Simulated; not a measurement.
**SiH₃ (doublet): correlated methods under varied settings**

Aim: run SiH₃ (doublet) at one geometry under a spread of methods and options, and see what each costs and gives.

Method: the settings change from run to run; program: unnamed code, Gaussian basis.

20 further runs of the same task are left out: 2 for a known fault of the program, 10 that didn't finish, 8 set aside as unsound or not needed.

## Step 1: The system

The geometry is a PBE0/def2-TZVP stationary point (not a proven minimum).

4 atoms, charge 0, spin multiplicity 2.

Atoms are counted from 1 here; the program's logs count them from 0.

Bond lengths: Si1–H2 1.486 Å, Si1–H3 1.486 Å, Si1–H4 1.486 Å. Angles: H2–Si1–H3 111.3°, H2–Si1–H4 111.3°, H3–Si1–H4 111.3°.

## Step 2: NEVPT2(3,6)/cc-pVDZ

in.yaml

```yaml
crystal:
  periodic: [false, false, false]
  atoms:
    - {symbol: Si, position_ang: [0.000090, -0.000062, -0.043737]}
    - {symbol: H, position_ang: [1.415348, 0.014593, 0.409118]}
    - {symbol: H, position_ang: [-0.721058, 1.220018, 0.403029]}
    - {symbol: H, position_ang: [-0.696788, -1.232882, 0.406559]}
basis:
  gaussian: {orbitals: cc-pVDZ}
magnetization: {spin_polarized: false, initial_magnetization: 1}
correlation: {method: sc_nevpt2, electrons: valence, active_space: {window: {electrons: 3, orbitals: 6}, states: [{multiplicity: 2, weights: [1, 0.5]}, {multiplicity: 4, weights: [1]}]}}
```

Run with:

```sh
$ dft run in.yaml --threads 1 --pin off --events-out ev --progress --plain --max-ram 2393MiB
```

Log:

```text
Functional definition: HF
  name "HF"
  cite "Fock, Z. Phys. 61, 126 (1930) doi:10.1007/BF01340294"
  parent pbe
  exchange = exact_x
  correlation = 0
615 factors; integrals over basis functions are off by at most 1.9e-7 eV
mean field evaluation 1: about -7907.6872 eV, gradient 8.5e0 eV
mean field evaluation 2: about -7907.6884 eV, gradient 8.5e0 eV
mean field evaluation 4: about -7908.2683 eV, gradient 4.5e-1 eV
mean field evaluation 8: about -7908.2711 eV, gradient 4.4e-4 eV
mean field -7908.27110773 eV, -290.6236027904 hartree, gradient 2.8e-6 eV, S^2 0.750000; 0 other end points of the search recorded, 0 dependent functions left out
reference -7908.27110773 eV, -290.6236027904 hartree; 9, 8 occupied and 24, 25 virtual orbitals, 615 factors
state -7908.78947591 eV, -290.6426524698 hartree
state -7902.68666853 eV, -290.4183784351 hartree
state -7908.78947591 eV, -290.6426524698 hartree; corrected -7910.98773996 eV, -290.7234371833 hartree
state -7902.68666853 eV, -290.4183784351 hartree; corrected -7905.08952926 eV, -290.5066819382 hartree
state -7899.76874550 eV, -290.3111467417 hartree
state -7899.76874550 eV, -290.3111467417 hartree; corrected -7901.98437314 eV, -290.3925695555 hartree
Total energy: -7906.20675109 eV, -290.5477390832 hartree
```

Run time: 3 s. Hardware: 1 thread of Arm Neoverse V1, shared host.

From the report: 90 determinants; active occupations (of the averaged states) 1.41, 1.13, 0.44, 0.01, 0.01, 0.01.

## Step 3: BCCD(T) on UHF/STO-3G

in.yaml

```yaml
crystal:
  periodic: [false, false, false]
  atoms:
    - {symbol: Si, position_ang: [0.000090, -0.000062, -0.043737]}
    - {symbol: H, position_ang: [1.415348, 0.014593, 0.409118]}
    - {symbol: H, position_ang: [-0.721058, 1.220018, 0.403029]}
    - {symbol: H, position_ang: [-0.696788, -1.232882, 0.406559]}
basis:
  gaussian: {orbitals: STO-3G}
magnetization: {spin_polarized: true, initial_magnetization: 1}
hamiltonian: {pseudopotentials: {relativity: none}}
correlation: {method: bccd_t, electrons: outside_noble_gas}
scf: {omitted_lower_state_checks: [cluster_reference]}
```

The command is unchanged.

Log, shortened:

```text
Functional definition: HF
  name "HF"
  cite "Fock, Z. Phys. 61, 126 (1930) doi:10.1007/BF01340294"
  parent pbe
[...]
128 factors; integrals over basis functions are off by at most 2.7e-5 eV
[...]
mean field -7817.04149197 eV, -287.2709762489 hartree, gradient 1.1e-6 eV, S^2 0.752460; 0 other end points of the search recorded, 0 dependent functions left out
5 core orbitals not correlated: weight in the atoms' cores, before any rotation towards them, 1.000 or more for the frozen orbitals, at most 0.000 for the correlated occupied ones
reference -7817.04149197 eV, -287.2709762489 hartree; 4, 3 occupied and 3, 4 virtual orbitals, 128 factors
second order -0.95470522 eV of doubles, -0.00000000 eV of singles
cycle   1  -1.28498274 eV  change   -3.3e-1 eV  update   4.9e-2
[...]
cycle   9  -1.48218886 eV  change   -1.8e-6 eV  update   1.3e-6
perturbative correction -0.00958455 eV, -0.0003522259 hartree
Total energy: -7818.53326538 eV, -287.3257979107 hartree
Checks for a lower state left out: cluster_reference
```

Wall time 0.27 s (1 thread of Arm Neoverse V1, shared host).

From the report: ⟨S²⟩ of the determinant 0.752 (pure doublet: 0.75); correlation -1.4918 eV; largest double amplitude 0.07.

## Step 4: CISDT/cc-pVDZ

in.yaml

```yaml
crystal:
  periodic: [false, false, false]
  atoms:
    - {symbol: Si, position_ang: [0.000090, -0.000062, -0.043737]}
    - {symbol: H, position_ang: [1.415348, 0.014593, 0.409118]}
    - {symbol: H, position_ang: [-0.721058, 1.220018, 0.403029]}
    - {symbol: H, position_ang: [-0.696788, -1.232882, 0.406559]}
basis:
  gaussian: {orbitals: cc-pVDZ, point_charges: [{charge: -1.00, position_ang: [4.528, 0.851, 0.848]}]}
magnetization: {spin_polarized: false, initial_magnetization: 1}
correlation: {active_space: {ras: {orbitals: [3, 1, 24], electrons: 7, max_holes: 3, max_particles: 3}, fixed_orbitals: true}}
output: {forces: true}
```

The command is unchanged.

Log, shortened:

```text
Functional definition: HF
  name "HF"
  cite "Fock, Z. Phys. 61, 126 (1930) doi:10.1007/BF01340294"
  parent pbe
[...]
311 factors; integrals over basis functions are off by at most 1.1e-3 eV
[...]
mean field -7908.34481019 eV, -290.6263113059 hartree, gradient 1.0e-6 eV, S^2 0.750000; 0 other end points of the search recorded, 0 dependent functions left out
reference -7908.34481019 eV, -290.6263113059 hartree; 9, 8 occupied and 24, 25 virtual orbitals, 311 factors
state -7911.63775208 eV, -290.7473246882 hartree
[...]
Total energy: -7911.63775208 eV, -290.7473246882 hartree
Atom 0 at     0.000090    -0.000062    -0.043737 Å, force     0.426346     0.049718    -0.013367 eV/Å
Atom 1 at     1.415348     0.014593     0.409118 Å, force     0.074370     0.011603    -0.063110 eV/Å
Atom 2 at    -0.721058     1.220018     0.403029 Å, force    -0.205475     0.080394     0.039277 eV/Å
Atom 3 at    -0.696788    -1.232882     0.406559 Å, force    -0.216140    -0.121109     0.052975 eV/Å
Dipole moment:     0.209923     0.029935     0.006274 e Å
```

Run time: 5.5 s. Hardware: 1 thread of Arm Neoverse V1, shared host.

From the report: 315,380 determinants.

## Step 5: MP2 on ROHF/def2-SVP

in.yaml

```yaml
crystal:
  periodic: [false, false, false]
  atoms:
    - {symbol: Si, position_ang: [0.000090, -0.000062, -0.043737]}
    - {symbol: H, position_ang: [1.415348, 0.014593, 0.409118]}
    - {symbol: H, position_ang: [-0.721058, 1.220018, 0.403029]}
    - {symbol: H, position_ang: [-0.696788, -1.232882, 0.406559]}
basis:
  gaussian: {orbitals: def2-SVP}
magnetization: {spin_polarized: false, initial_magnetization: 1}
correlation: {method: mp2, electrons: outside_noble_gas}
accuracy: high
output: {forces: true}
```

The command is unchanged.

Log, shortened:

```text
Functional definition: HF
  name "HF"
  cite "Fock, Z. Phys. 61, 126 (1930) doi:10.1007/BF01340294"
  parent pbe
[...]
623 factors; integrals over basis functions are off by at most 2.9e-9 eV
[...]
mean field -7905.79506722 eV, -290.5326099798 hartree, gradient 1.1e-8 eV, S^2 0.750000; 0 other end points of the search recorded, 0 dependent functions left out
[...]
5 core orbitals not correlated: weight in the atoms' cores, before any rotation towards them, 1.000 or more for the frozen orbitals, at most 0.000 for the correlated occupied ones
reference -7905.79506722 eV, -290.5326099798 hartree; 4, 3 occupied and 24, 25 virtual orbitals, 623 factors
second order -2.55636843 eV of doubles, -0.02440672 eV of singles
[...]
Total energy: -7908.37584237 eV, -290.6274517172 hartree
Atom 0 at     0.000090    -0.000062    -0.043737 Å, force    -0.000143     0.000088     0.062249 eV/Å
Atom 1 at     1.415348     0.014593     0.409118 Å, force    -0.100366    -0.001023    -0.020951 eV/Å
Atom 2 at    -0.721058     1.220018     0.403029 Å, force     0.051115    -0.086501    -0.020524 eV/Å
Atom 3 at    -0.696788    -1.232882     0.406559 Å, force     0.049394     0.087436    -0.020774 eV/Å
Dipole moment:     0.000046    -0.000032    -0.022507 e Å
```

Run time: 0.51 s. Hardware: 1 thread of Arm Neoverse V1, shared host.

## Step 6: CCSD(T) on UHF/def2-SVPD

Edit in.yaml of step 5 so:

```diff
@@ -8,6 +8,4 @@
 basis:
-  gaussian: {orbitals: def2-SVP}
-magnetization: {spin_polarized: false, initial_magnetization: 1}
-correlation: {method: mp2, electrons: outside_noble_gas}
-accuracy: high
-output: {forces: true}
+  gaussian: {orbitals: def2-SVPD}
+magnetization: {spin_polarized: true, initial_magnetization: 1}
+correlation: {method: ccsd_t, electrons: valence}
```

Same command.

Log, shortened:

```text
Functional definition: HF
  name "HF"
  cite "Fock, Z. Phys. 61, 126 (1930) doi:10.1007/BF01340294"
  parent pbe
[...]
467 factors; integrals over basis functions are off by at most 9.9e-4 eV
[...]
mean field -7905.89883761 eV, -290.5364234714 hartree, gradient 1.1e-6 eV, S^2 0.754714; 0 other end points of the search recorded, 0 dependent functions left out
5 core orbitals not correlated: weight in the atoms' cores, before any rotation towards them, 1.000 or more for the frozen orbitals, at most 0.000 for the correlated occupied ones
reference -7905.89883761 eV, -290.5364234714 hartree; 4, 3 occupied and 39, 40 virtual orbitals, 467 factors
second order -2.67020404 eV of doubles, -0.00000000 eV of singles
cycle   1  -3.20198424 eV  change   -5.3e-1 eV  update   5.4e-2
[...]
cycle  10  -3.40580878 eV  change   -3.6e-6 eV  update   2.5e-6
perturbative correction -0.06998185 eV, -0.0025717856 hartree
Total energy: -7909.37462823 eV, -290.6641564209 hartree
```

Run time: 0.9 s. Hardware: 1 thread of Arm Neoverse V1, shared host.

From the report: ⟨S²⟩ of the determinant 0.755 (pure doublet: 0.75); correlation -3.4758 eV; T1 0.014; largest double amplitude 0.03.

## Step 7: NEVPT4(SD)(5,7)/6-31G*

Edit in.yaml of step 6 so:

```diff
@@ -8,4 +8,6 @@
 basis:
-  gaussian: {orbitals: def2-SVPD}
-magnetization: {spin_polarized: true, initial_magnetization: 1}
-correlation: {method: ccsd_t, electrons: valence}
+  gaussian: {orbitals: "6-31G*"}
+magnetization: {spin_polarized: false, initial_magnetization: 1}
+correlation: {method: fic_nevpt4_sd, electrons: outside_noble_gas, active_space: {window: {electrons: 5, orbitals: 7}}}
+accuracy: high
+scf: {lower_state_search: off}
```

The command is unchanged.

Log, shortened:

```text
Functional definition: HF
  name "HF"
  cite "Fock, Z. Phys. 61, 126 (1930) doi:10.1007/BF01340294"
  parent pbe
[...]
476 factors; integrals over basis functions are off by at most 5.7e-9 eV
[...]
mean field -7907.75684240 eV, -290.6047038882 hartree, gradient 2.4e-8 eV, S^2 0.750000; 0 other end points of the search recorded, 0 dependent functions left out
reference -7907.75684240 eV, -290.6047038882 hartree; 9, 8 occupied and 16, 17 virtual orbitals, 476 factors
state -7908.79434543 eV, -290.6428314210 hartree
state -7908.79434543 eV, -290.6428314210 hartree; corrected -7910.23338077 eV, -290.6957149944 hartree
Total energy: -7910.23338077 eV, -290.6957149944 hartree
Checks for a lower state left out: stability, starts, cluster_reference, orbital_swaps, neighbouring_geometries, increment
```

It took 3.9 s on 1 thread of Arm Neoverse V1, shared host.

From the report: 372 determinants; active occupations 1.98, 1.97, 1.00, 0.02, 0.02, 0.01, 0.01.

## Step 8: CASSCF(1,3)/STO-3G

in.yaml

```yaml
crystal:
  periodic: [false, false, false]
  atoms:
    - {symbol: Si, position_ang: [0.000090, -0.000062, -0.043737]}
    - {symbol: H, position_ang: [1.415348, 0.014593, 0.409118]}
    - {symbol: H, position_ang: [-0.721058, 1.220018, 0.403029]}
    - {symbol: H, position_ang: [-0.696788, -1.232882, 0.406559]}
basis:
  gaussian: {orbitals: STO-3G}
magnetization: {spin_polarized: false, initial_magnetization: 1}
correlation: {active_space: {window: {electrons: 1, orbitals: 3}}}
```

Same command.

Log:

```text
Functional definition: HF
  name "HF"
  cite "Fock, Z. Phys. 61, 126 (1930) doi:10.1007/BF01340294"
  parent pbe
  exchange = exact_x
  correlation = 0
128 factors; integrals over basis functions are off by at most 2.7e-5 eV
mean field evaluation 1: about -7816.7187 eV, gradient 5.5e0 eV
mean field evaluation 2: about -7816.7236 eV, gradient 5.4e0 eV
mean field evaluation 4: about -7817.0305 eV, gradient 1.3e-1 eV
mean field evaluation 8: about -7817.0305 eV, gradient 4.7e-6 eV
mean field -7817.03045191 eV, -287.2705705343 hartree, gradient 4.7e-6 eV, S^2 0.750000; 0 other end points of the search recorded, 0 dependent functions left out
reference -7817.03045191 eV, -287.2705705343 hartree; 9, 8 occupied and 3, 4 virtual orbitals, 128 factors
state -7817.03045191 eV, -287.2705705343 hartree
Total energy: -7817.03045191 eV, -287.2705705343 hartree
```

It took 0.09 s on 1 thread of Arm Neoverse V1, shared host.

From the report: 3 determinants; active occupations 1.00, 0.00, 0.00. With so small a space the active step adds no correlation: the energy is the mean field's.

## Step 9: CCSD on ROHF/def2-SVPD

Edit in.yaml of step 8 so:

```diff
@@ -8,4 +8,5 @@
 basis:
-  gaussian: {orbitals: STO-3G}
+  gaussian: {orbitals: def2-SVPD}
 magnetization: {spin_polarized: false, initial_magnetization: 1}
-correlation: {active_space: {window: {electrons: 1, orbitals: 3}}}
+correlation: {method: ccsd, electrons: outside_noble_gas}
+accuracy: high
```

Same command.

Log, shortened:

```text
Functional definition: HF
  name "HF"
  cite "Fock, Z. Phys. 61, 126 (1930) doi:10.1007/BF01340294"
  parent pbe
[...]
902 factors; integrals over basis functions are off by at most 3.5e-9 eV
[...]
mean field -7905.85885400 eV, -290.5349541009 hartree, gradient 1.9e-8 eV, S^2 0.750000; 0 other end points of the search recorded, 0 dependent functions left out
5 core orbitals not correlated: weight in the atoms' cores, before any rotation towards them, 1.000 or more for the frozen orbitals, at most 0.000 for the correlated occupied ones
reference -7905.85885400 eV, -290.5349541009 hartree; 4, 3 occupied and 39, 40 virtual orbitals, 902 factors
second order -2.67804018 eV of doubles, -0.02504640 eV of singles
cycle   1  -3.23906890 eV  change   -5.4e-1 eV  update   5.5e-2
[...]
cycle  20  -3.44490029 eV  change   2.5e-10 eV  update  4.5e-10
Total energy: -7909.30375429 eV, -290.6615518516 hartree
```

Wall time 1.6 s (1 thread of Arm Neoverse V1, shared host).

From the report: correlation -3.4449 eV; T1 0.019; largest double amplitude 0.03.

## Step 10: CCSD(T)/def2-SVPD

Edit in.yaml of step 9 so:

```diff
@@ -10,3 +10,3 @@
 magnetization: {spin_polarized: false, initial_magnetization: 1}
-correlation: {method: ccsd, electrons: outside_noble_gas}
-accuracy: high
+hamiltonian: {xc: {name: r2SCAN}}
+correlation: {method: ccsd_t, electrons: outside_noble_gas}
```

The command is unchanged.

Log, shortened:

```text
Functional definition: r2SCAN
  name "r2SCAN"
  cite "Furness, Kaplan, Ning, Perdew & Sun, J. Phys. Chem. Lett. 11, 8208 (2020) doi:10.1021/acs.jpclett.0c02405"
  cite "Furness, Kaplan, Ning, Perdew & Sun, J. Phys. Chem. Lett. 11, 9248 (2020) doi:10.1021/acs.jpclett.0c03077"
  parent r2scan
[...]
467 factors; integrals over basis functions are off by at most 9.9e-4 eV
[...]
mean field -7921.39537545 eV, -291.1059107332 hartree, gradient 2.4e-6 eV, S^2 0.750000; 0 other end points of the search recorded, 0 dependent functions left out
5 core orbitals not correlated: weight in the atoms' cores, before any rotation towards them, 1.000 or more for the frozen orbitals, at most 0.000 for the correlated occupied ones
reference -7905.64919470 eV, -290.5272492637 hartree; 4, 3 occupied and 39, 40 virtual orbitals, 467 factors
second order -2.81288630 eV of doubles, -0.14281573 eV of singles
cycle   1  -3.44691758 eV  change   -4.9e-1 eV  update   4.7e-2
[...]
cycle   9  -3.61194529 eV  change    3.3e-6 eV  update   4.4e-6
perturbative correction -0.07757975 eV, -0.0028510034 hartree
Total energy: -7909.33871974 eV, -290.6628368081 hartree
```

Run time: 2.7 s. Hardware: 1 thread of Arm Neoverse V1, shared host.

From the report: correlation -3.6895 eV; T1 0.018; largest double amplitude 0.03. The orbitals are Kohn-Sham ones, so correlation energy and T1 don't compare with those on Hartree-Fock orbitals.

## Step 11: All runs side by side

```
                                       level         correlated  functions  energy (eV)    time
NEVPT2(3,6)/cc-pVDZ (mean of several states)            valence         33   -7906.2068     3 s
                       BCCD(T) on UHF/STO-3G  outside noble gas         12   -7818.5333  0.27 s
       CISDT/cc-pVDZ (beside a point charge)  outside noble gas         33   -7911.6378   5.5 s
                        MP2 on ROHF/def2-SVP  outside noble gas         33   -7908.3758  0.51 s
                    CCSD(T) on UHF/def2-SVPD            valence         48   -7909.3746   0.9 s
                      NEVPT4(SD)(5,7)/6-31G*  outside noble gas         25   -7910.2334   3.9 s
                          CASSCF(1,3)/STO-3G                            12   -7817.0305  0.09 s
                      CCSD on ROHF/def2-SVPD  outside noble gas         48   -7909.3038   1.6 s
      CCSD(T)/def2-SVPD (on r2SCAN orbitals)  outside noble gas         48   -7909.3387   2.7 s
```

## Step 12: What came out

| quantity | value |
| --- | --- |
| runs | 9 |
| quickest | CASSCF(1,3)/STO-3G, 0.09 s |
| slowest | CISDT/cc-pVDZ (beside a point charge), 5.5 s |

**Reading.** Total energies in different bases, with other cores or another treatment of relativity can't be set against each other. CISDT/cc-pVDZ (beside a point charge) took 61 times as long as CASSCF(1,3)/STO-3G; the jobs differ in more than the method.
